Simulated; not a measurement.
**AlMgH2 (quartet): one geometry, many settings at a displaced geometry (v2)**

What do other methods and options give for AlMgH2 (quartet) at this geometry, and how long do they take?

The runs use an electronic-structure code, Gaussian basis; the settings change from run to run.

21 further runs of the same task are left out: 1 for a mislabelled method, 9 that didn't finish, 11 set aside as unsound or not needed.

### Step 1. The geometry

The geometry is a PBE0/def2-TZVP stationary point (not a proven minimum) with its atoms shifted at random (size 0.100 Å).

4 atoms, charge 0, spin multiplicity 4.

Atoms are counted from 1 here; the program's logs count them from 0.

Bond lengths: Al1–H3 1.597 Å, Al1–H4 1.728 Å, Mg2–H4 1.960 Å. Angles: H3–Al1–H4 117.4°, Al1–H4–Mg2 93.3°.

### Step 2. CCSDT(Q)/B on ROHF/STO-3G

Input file in.yaml:

```yaml
crystal:
  periodic: [false, false, false]
  atoms:
    - {symbol: Al, position_ang: [0.076946, 0.054326, 1.215178]}
    - {symbol: Mg, position_ang: [-0.087928, 0.005096, -1.465515]}
    - {symbol: H, position_ang: [-0.011308, -0.353135, 2.756727]}
    - {symbol: H, position_ang: [0.071801, -1.223982, 0.052933]}
basis:
  gaussian: {orbitals: STO-3G}
magnetization: {spin_polarized: false, initial_magnetization: 3}
correlation: {method: ccsdt_q_b, electrons: all}
scf: {lower_state_search: off}
```

Launch:

```bash
> dft run in.yaml --threads 1 --pin off --events-out ev --progress --plain --max-ram 2393MiB
```

The program printed:

```text
Functional definition: HF
  name "HF"
  cite "Fock, Z. Phys. 61, 126 (1930) doi:10.1007/BF01340294"
  parent pbe
  exchange = exact_x
  correlation = 0
these checks for a lower state are left out or cut short: stability, starts, cluster_reference, orbital_swaps, neighbouring_geometries, increment
323 factors; integrals over basis functions are off by at most 2.8e-7 eV
mean field evaluation 1: about -11889.6799 eV, gradient 9.8e0 eV
mean field evaluation 2: about -11889.7082 eV, gradient 9.8e0 eV
mean field evaluation 4: about -11891.1109 eV, gradient 1.6e0 eV
mean field evaluation 8: about -11891.1701 eV, gradient 3.4e-4 eV
mean field -11891.17014646 eV, -436.9924427578 hartree, gradient 4.9e-6 eV, S^2 3.750000; 0 other end points of the search recorded, 0 dependent functions left out
reference -11891.17014646 eV, -436.9924427578 hartree; 15, 12 occupied and 5, 8 virtual orbitals, 323 factors
second order -1.40230716 eV of doubles, -0.02742961 eV of singles
cycle   1  -1.66458054 eV  change   -2.3e-1 eV  update   6.1e-2
cycle   2  -1.91041185 eV  change   -2.5e-1 eV  update   3.3e-2
cycle   3  -1.94012974 eV  change   -3.0e-2 eV  update   1.5e-2
cycle   4  -1.93983766 eV  change    2.9e-4 eV  update   6.9e-3
cycle   5  -1.94449776 eV  change   -4.7e-3 eV  update   3.3e-3
cycle   6  -1.94636503 eV  change   -1.9e-3 eV  update   1.4e-3
cycle   7  -1.94555525 eV  change    8.1e-4 eV  update   5.9e-4
cycle   8  -1.94552953 eV  change    2.6e-5 eV  update   2.9e-4
cycle   9  -1.94558304 eV  change   -5.4e-5 eV  update   1.2e-4
cycle  10  -1.94553446 eV  change    4.9e-5 eV  update   6.0e-5
cycle  11  -1.94557623 eV  change   -4.2e-5 eV  update   2.6e-5
cycle  12  -1.94557661 eV  change   -3.9e-7 eV  update   9.9e-6
cycle  13  -1.94557063 eV  change    6.0e-6 eV  update   5.0e-6
cycle  14  -1.94557226 eV  change   -1.6e-6 eV  update   2.3e-6
cycle  15  -1.94557286 eV  change   -5.9e-7 eV  update   1.1e-6
perturbative correction -0.00147246 eV, -0.0000541118 hartree
Total energy: -11893.11719178 eV, -437.0639953534 hartree
Checks for a lower state left out: stability, starts, cluster_reference, orbital_swaps, neighbouring_geometries, increment
```

It took 3.9 s on 1 thread of AMD EPYC 9R45, shared host; peak memory 0.31 GiB.

From the report: correlation -1.9470 eV; T1 0.015; largest double amplitude 0.04.

### Step 3. NEVPT2(3,8)/6-31G*

Edit in.yaml of step 2 so:

```diff
@@ -8,5 +8,5 @@
 basis:
-  gaussian: {orbitals: STO-3G}
+  gaussian: {orbitals: "6-31G*"}
 magnetization: {spin_polarized: false, initial_magnetization: 3}
-correlation: {method: ccsdt_q_b, electrons: all}
-scf: {lower_state_search: off}
+correlation: {method: sc_nevpt2, electrons: outside_noble_gas, active_space: {window: {electrons: 3, orbitals: 8}, states: [{multiplicity: 4, weights: [0.5, 0.5, 0.5, 0.5]}], root: 3}}
+output: {forces: true}
```

Launched as before.

The program printed:

```text
Functional definition: HF
  name "HF"
  cite "Fock, Z. Phys. 61, 126 (1930) doi:10.1007/BF01340294"
  parent pbe
  exchange = exact_x
  correlation = 0
693 factors; integrals over basis functions are off by at most 2.0e-7 eV
mean field evaluation 1: about -12041.6777 eV, gradient 8.0e0 eV
mean field evaluation 2: about -12041.7247 eV, gradient 8.1e0 eV
mean field evaluation 4: about -12043.0859 eV, gradient 1.1e0 eV
mean field evaluation 8: about -12043.1162 eV, gradient 2.3e-1 eV
mean field -12043.11726794 eV, -442.5763964787 hartree, gradient 2.3e-6 eV, S^2 3.750000; 0 other end points of the search recorded, 0 dependent functions left out
reference -12043.11726794 eV, -442.5763964787 hartree; 15, 12 occupied and 27, 30 virtual orbitals, 693 factors
state -12043.18218109 eV, -442.5787819931 hartree
state -12041.18700321 eV, -442.5054605584 hartree
state -12040.76158336 eV, -442.4898266673 hartree
state -12039.81793797 eV, -442.4551483385 hartree
state -12043.18218109 eV, -442.5787819931 hartree; corrected -12044.73339059 eV, -442.6357878906 hartree
state -12041.18700321 eV, -442.5054605584 hartree; corrected -12042.64164641 eV, -442.5589177100 hartree
state -12040.76158336 eV, -442.4898266673 hartree; corrected -12042.26261455 eV, -442.5449885459 hartree
state -12039.81793797 eV, -442.4551483385 hartree; corrected -12041.38525929 eV, -442.5127463347 hartree
the calculation of the forces begins
Total energy: -12041.38525929 eV, -442.5127463347 hartree
Atom 0 at     0.076946     0.054326     1.215178 Å, force     0.272491    -0.899342     0.369511 eV/Å
Atom 1 at    -0.087928     0.005096    -1.465515 Å, force    -0.210556     0.233566    -1.122950 eV/Å
Atom 2 at    -0.011308    -0.353135     2.756727 Å, force    -0.175285     0.254785     0.226005 eV/Å
Atom 3 at     0.071801    -1.223982     0.052933 Å, force     0.113350     0.410992     0.527434 eV/Å
Dipole moment:     0.036885     0.053391    -0.006652 e Å
```

Run time: 1.8 s. Hardware: 1 thread of AMD EPYC 9R45, shared host.

From the report: 56 determinants; active occupations (of the averaged states) 0.99, 0.82, 0.42, 0.40, 0.26, 0.10, 0.00, 0.00.

### Step 4. CCSDT(Q) on ROHF/6-31G

Input file in.yaml:

```yaml
crystal:
  periodic: [false, false, false]
  atoms:
    - {symbol: Al, position_ang: [0.076946, 0.054326, 1.215178]}
    - {symbol: Mg, position_ang: [-0.087928, 0.005096, -1.465515]}
    - {symbol: H, position_ang: [-0.011308, -0.353135, 2.756727]}
    - {symbol: H, position_ang: [0.071801, -1.223982, 0.052933]}
basis:
  gaussian: {orbitals: 6-31G}
magnetization: {spin_polarized: false, initial_magnetization: 3}
correlation: {method: ccsdt_q, electrons: outside_noble_gas}
scf: {lower_state_search: off}
```

The command is unchanged.

The program printed:

```text
Functional definition: HF
  name "HF"
  cite "Fock, Z. Phys. 61, 126 (1930) doi:10.1007/BF01340294"
  parent pbe
  exchange = exact_x
  correlation = 0
these checks for a lower state are left out or cut short: stability, starts, cluster_reference, orbital_swaps, neighbouring_geometries, increment
609 factors; integrals over basis functions are off by at most 1.3e-7 eV
mean field evaluation 1: about -12041.1441 eV, gradient 7.4e0 eV
mean field evaluation 2: about -12041.1653 eV, gradient 7.4e0 eV
mean field evaluation 4: about -12042.3637 eV, gradient 9.0e-1 eV
mean field evaluation 8: about -12042.3871 eV, gradient 2.0e-3 eV
mean field -12042.38713346 eV, -442.5495645315 hartree, gradient 1.5e-6 eV, S^2 3.750000; 0 other end points of the search recorded, 0 dependent functions left out
10 core orbitals not correlated: weight in the atoms' cores, before any rotation towards them, 1.000 or more for the frozen orbitals, at most 0.000 for the correlated occupied ones
reference -12042.38713346 eV, -442.5495645315 hartree; 5, 2 occupied and 15, 18 virtual orbitals, 609 factors
second order -1.07144629 eV of doubles, -0.01358947 eV of singles
cycle   1  -1.39251141 eV  change   -3.1e-1 eV  update   6.3e-2
cycle   2  -1.62001706 eV  change   -2.3e-1 eV  update   3.4e-2
cycle   3  -1.64146758 eV  change   -2.1e-2 eV  update   1.2e-2
cycle   4  -1.64474202 eV  change   -3.3e-3 eV  update   5.0e-3
cycle   5  -1.64485656 eV  change   -1.1e-4 eV  update   2.2e-3
cycle   6  -1.64452610 eV  change    3.3e-4 eV  update   9.4e-4
cycle   7  -1.64464270 eV  change   -1.2e-4 eV  update   4.3e-4
cycle   8  -1.64482009 eV  change   -1.8e-4 eV  update   2.0e-4
cycle   9  -1.64483349 eV  change   -1.3e-5 eV  update   9.8e-5
cycle  10  -1.64478127 eV  change    5.2e-5 eV  update   4.3e-5
cycle  11  -1.64477684 eV  change    4.4e-6 eV  update   2.1e-5
cycle  12  -1.64477904 eV  change   -2.2e-6 eV  update   1.1e-5
cycle  13  -1.64478949 eV  change   -1.0e-5 eV  update   4.6e-6
cycle  14  -1.64479214 eV  change   -2.7e-6 eV  update   1.9e-6
cycle  15  -1.64479169 eV  change    4.5e-7 eV  update   8.6e-7
cycle  16  -1.64479109 eV  change    6.0e-7 eV  update   4.5e-7
cycle  17  -1.64479075 eV  change    3.4e-7 eV  update   2.3e-7
perturbative correction -0.00090886 eV, -0.0000334000 hartree
Total energy: -12044.03283307 eV, -442.6100428767 hartree
Checks for a lower state left out: stability, starts, cluster_reference, orbital_swaps, neighbouring_geometries, increment
```

Wall time 0.87 s (1 thread of AMD EPYC 9R45, shared host).

From the report: correlation -1.6457 eV; T1 0.026; largest double amplitude 0.05.

### Step 5. CCSD(T)/aug-cc-pVDZ

Edit in.yaml of step 4 so:

```diff
@@ -8,5 +8,7 @@
 basis:
-  gaussian: {orbitals: 6-31G}
+  gaussian: {orbitals: aug-cc-pVDZ, point_charges: [{charge: 0.50, position_ang: [4.690, 0.779, -0.610]}]}
 magnetization: {spin_polarized: false, initial_magnetization: 3}
-correlation: {method: ccsdt_q, electrons: outside_noble_gas}
+hamiltonian: {xc: {name: B3LYP}}
+correlation: {method: ccsd_t, electrons: outside_noble_gas, diis_vectors: 2}
 scf: {lower_state_search: off}
+output: {forces: true}
```

The command is unchanged.

The program printed:

```text
Functional definition: B3LYP
  name "B3LYP"
  cite "Stephens, Devlin, Chabalowski & Frisch, J. Phys. Chem. 98, 11623 (1994) doi:10.1021/j100096a001"
  cite "Becke, Phys. Rev. A 38, 3098 (1988) doi:10.1103/PhysRevA.38.3098"
  cite "Lee, Yang & Parr, Phys. Rev. B 37, 785 (1988) doi:10.1103/PhysRevB.37.785"
  cite "Vosko, Wilk & Nusair, Can. J. Phys. 58, 1200 (1980) doi:10.1139/p80-159"
  parameter a0 = 0.2
  parameter ax = 0.72
  parameter ac = 0.81
  exchange = (1 - a0 - ax)*slater_x + ax*b88_x + a0*exact_x
  correlation = (1 - ac)*vwn_rpa_c + ac*lyp_c
these checks for a lower state are left out or cut short: starts, cluster_reference, orbital_swaps, neighbouring_geometries, increment
702 factors; integrals over basis functions are off by at most 5.7e-4 eV
mean field evaluation 1: about -12070.1274 eV, gradient 1.3e1 eV
mean field evaluation 2: about -12070.1486 eV, gradient 1.3e1 eV
mean field evaluation 4: about -12071.7862 eV, gradient 2.5e0 eV
mean field evaluation 8: about -12071.8821 eV, gradient 6.0e-2 eV
mean field evaluation 16: about -12071.8821 eV, gradient 1.6e-5 eV
mean field -12071.88212781 eV, -443.6334855813 hartree, gradient 3.8e-6 eV, S^2 3.750000; 0 other end points of the search recorded, 0 dependent functions left out
10 core orbitals not correlated: weight in the atoms' cores, before any rotation towards them, 1.000 or more for the frozen orbitals, at most 0.000 for the correlated occupied ones
reference -12043.73796947 eV, -442.5992068392 hartree; 5, 2 occupied and 57, 60 virtual orbitals, 702 factors
second order -2.25171839 eV of doubles, -0.17775051 eV of singles
cycle   1  -2.85348461 eV  change   -4.2e-1 eV  update   5.6e-2
cycle   2  -3.00561787 eV  change   -1.5e-1 eV  update   1.9e-2
cycle   3  -3.01351173 eV  change   -7.9e-3 eV  update   5.4e-3
cycle   4  -3.01528800 eV  change   -1.8e-3 eV  update   2.3e-3
cycle   5  -3.01471658 eV  change    5.7e-4 eV  update   1.1e-3
cycle   6  -3.01402938 eV  change    6.9e-4 eV  update   4.0e-4
cycle   7  -3.01368173 eV  change    3.5e-4 eV  update   1.9e-4
cycle   8  -3.01358994 eV  change    9.2e-5 eV  update   9.1e-5
cycle   9  -3.01356498 eV  change    2.5e-5 eV  update   4.7e-5
cycle  10  -3.01356119 eV  change    3.8e-6 eV  update   2.5e-5
cycle  11  -3.01356310 eV  change   -1.9e-6 eV  update   1.2e-5
cycle  12  -3.01356456 eV  change   -1.5e-6 eV  update   6.5e-6
cycle  13  -3.01356477 eV  change   -2.1e-7 eV  update   3.5e-6
cycle  14  -3.01356474 eV  change    2.7e-8 eV  update   2.0e-6
cycle  15  -3.01356469 eV  change    4.8e-8 eV  update   1.2e-6
perturbative correction -0.08682493 eV, -0.0031907573 hartree
the calculation of the forces begins
Total energy: -12046.83835909 eV, -442.7131440563 hartree
Atom 0 at     0.076946     0.054326     1.215178 Å, force     0.079184    -0.347705     0.209259 eV/Å
Atom 1 at    -0.087928     0.005096    -1.465515 Å, force    -0.021628    -0.138305    -0.159799 eV/Å
Atom 2 at    -0.011308    -0.353135     2.756727 Å, force     0.004276     0.101403    -0.053158 eV/Å
Atom 3 at     0.071801    -1.223982     0.052933 Å, force     0.010790     0.401708    -0.029552 eV/Å
Dipole moment:    -0.409842     0.015448    -0.345754 e Å
Checks for a lower state left out: starts, cluster_reference, orbital_swaps, neighbouring_geometries, increment
```

It took 6.5 s on 1 thread of AMD EPYC 9R45, shared host; peak memory 0.37 GiB.

From the report: correlation -3.1004 eV; T1 0.028; largest double amplitude 0.03. The orbitals are Kohn-Sham ones, so correlation energy and T1 don't compare with those on Hartree-Fock orbitals.

### Step 6. CCSDT(Q)/B/6-31G

Input file in.yaml:

```yaml
crystal:
  periodic: [false, false, false]
  atoms:
    - {symbol: Al, position_ang: [0.076946, 0.054326, 1.215178]}
    - {symbol: Mg, position_ang: [-0.087928, 0.005096, -1.465515]}
    - {symbol: H, position_ang: [-0.011308, -0.353135, 2.756727]}
    - {symbol: H, position_ang: [0.071801, -1.223982, 0.052933]}
basis:
  gaussian: {orbitals: 6-31G, point_charges: [{charge: 1.00, position_ang: [2.760, 0.498, -0.749]}]}
magnetization: {spin_polarized: false, initial_magnetization: 3}
hamiltonian: {xc: {name: B3LYP}, pseudopotentials: {relativity: none}}
correlation: {method: ccsdt_q_b, electrons: valence}
scf: {omitted_lower_state_checks: [cluster_reference]}
output: {forces: true}
```

Same command.

The program printed:

```text
Functional definition: B3LYP
  name "B3LYP"
  cite "Stephens, Devlin, Chabalowski & Frisch, J. Phys. Chem. 98, 11623 (1994) doi:10.1021/j100096a001"
  cite "Becke, Phys. Rev. A 38, 3098 (1988) doi:10.1103/PhysRevA.38.3098"
  cite "Lee, Yang & Parr, Phys. Rev. B 37, 785 (1988) doi:10.1103/PhysRevB.37.785"
  cite "Vosko, Wilk & Nusair, Can. J. Phys. 58, 1200 (1980) doi:10.1139/p80-159"
  parameter a0 = 0.2
  parameter ax = 0.72
  parameter ac = 0.81
  exchange = (1 - a0 - ax)*slater_x + ax*b88_x + a0*exact_x
  correlation = (1 - ac)*vwn_rpa_c + ac*lyp_c
these checks for a lower state are left out or cut short: cluster_reference
609 factors; integrals over basis functions are off by at most 1.3e-7 eV
mean field evaluation 1: about -12070.5113 eV, gradient 7.4e0 eV
mean field evaluation 2: about -12070.6527 eV, gradient 7.3e0 eV
mean field evaluation 4: about -12071.2845 eV, gradient 1.4e0 eV
mean field evaluation 8: about -12071.3186 eV, gradient 3.1e-2 eV
mean field evaluation 16: about -12071.3186 eV, gradient 4.0e-5 eV
mean field -12071.31857139 eV, -443.6127752651 hartree, gradient 6.2e-6 eV, S^2 3.750000; 0 other end points of the search recorded, 0 dependent functions left out
6 core orbitals not correlated, not the lowest: weight in the atoms' cores, before any rotation towards them, 1.000 or more for the frozen orbitals, at most 0.000 for the correlated occupied ones
reference -12042.78296261 eV, -442.5641109843 hartree; 9, 6 occupied and 15, 18 virtual orbitals, 609 factors
second order -1.35005871 eV of doubles, -0.19523537 eV of singles
cycle   1  -1.83408086 eV  change   -2.9e-1 eV  update   6.0e-2
cycle   2  -2.02277119 eV  change   -1.9e-1 eV  update   2.8e-2
cycle   3  -2.04189375 eV  change   -1.9e-2 eV  update   1.0e-2
cycle   4  -2.04860035 eV  change   -6.7e-3 eV  update   5.0e-3
cycle   5  -2.05058274 eV  change   -2.0e-3 eV  update   2.1e-3
cycle   6  -2.05022438 eV  change    3.6e-4 eV  update   1.1e-3
cycle   7  -2.05032715 eV  change   -1.0e-4 eV  update   4.7e-4
cycle   8  -2.05053688 eV  change   -2.1e-4 eV  update   2.3e-4
cycle   9  -2.05054237 eV  change   -5.5e-6 eV  update   1.1e-4
cycle  10  -2.05050211 eV  change    4.0e-5 eV  update   5.3e-5
cycle  11  -2.05049490 eV  change    7.2e-6 eV  update   2.6e-5
cycle  12  -2.05049810 eV  change   -3.2e-6 eV  update   1.2e-5
cycle  13  -2.05050721 eV  change   -9.1e-6 eV  update   5.2e-6
cycle  14  -2.05050988 eV  change   -2.7e-6 eV  update   2.3e-6
cycle  15  -2.05050949 eV  change    3.9e-7 eV  update   1.0e-6
perturbative correction -0.00128895 eV, -0.0000473679 hartree
the calculation of the forces begins
Total energy: -12044.83476104 eV, -442.6395131861 hartree
Atom 0 at     0.076946     0.054326     1.215178 Å, force     0.098330     0.149495     0.675468 eV/Å
Atom 1 at    -0.087928     0.005096    -1.465515 Å, force     0.015510    -0.012271    -0.646752 eV/Å
Atom 2 at    -0.011308    -0.353135     2.756727 Å, force    -0.085727    -0.008343     0.259872 eV/Å
Atom 3 at     0.071801    -1.223982     0.052933 Å, force     0.270535     0.037618    -0.293519 eV/Å
Dipole moment:    -0.953454    -0.026539    -0.025512 e Å
Checks for a lower state left out: cluster_reference
```

Wall time 53 s (1 thread of AMD EPYC 9R45, shared host); peak memory 1 GiB.

From the report: correlation -2.0518 eV; T1 0.017; largest double amplitude 0.06. The orbitals are Kohn-Sham ones, so correlation energy and T1 don't compare with those on Hartree-Fock orbitals.

### Step 7. All runs side by side

Where basis and cores are those of an earlier FCI/6-31G run (-12044.0330 eV), and the state is the same kind, the miss against it is given.

| level | correlated | functions | energy (eV) | from FCI (meV) | time |
| --- | --- | --- | --- | --- | --- |
| CCSDT(Q)/B on ROHF/STO-3G | all | 20 | -11893.1172 |  | 3.9 s |
| NEVPT2(3,8)/6-31G* (excited root 3 of an average) | outside noble gas | 42 | -12041.3853 |  | 1.8 s |
| CCSDT(Q) on ROHF/6-31G | outside noble gas | 30 | -12044.0328 | 0.2 | 0.87 s |
| CCSD(T)/aug-cc-pVDZ (beside a point charge, on B3LYP orbitals) | outside noble gas | 72 | -12046.8384 |  | 6.5 s |
| CCSDT(Q)/B/6-31G (beside a point charge, on B3LYP orbitals) | valence | 30 | -12044.8348 |  | 53 s |

### Step 8. Results

| quantity | value |
| --- | --- |
| runs | 5 |
| quickest | CCSDT(Q) on ROHF/6-31G, 0.87 s |
| slowest | CCSDT(Q)/B/6-31G (beside a point charge, on B3LYP orbitals), 53 s |

Total energies in different bases, with other cores or another treatment of relativity can't be set against each other. CCSDT(Q)/B/6-31G (beside a point charge, on B3LYP orbitals) took 60 times as long as CCSDT(Q) on ROHF/6-31G; the jobs differ in more than the method.
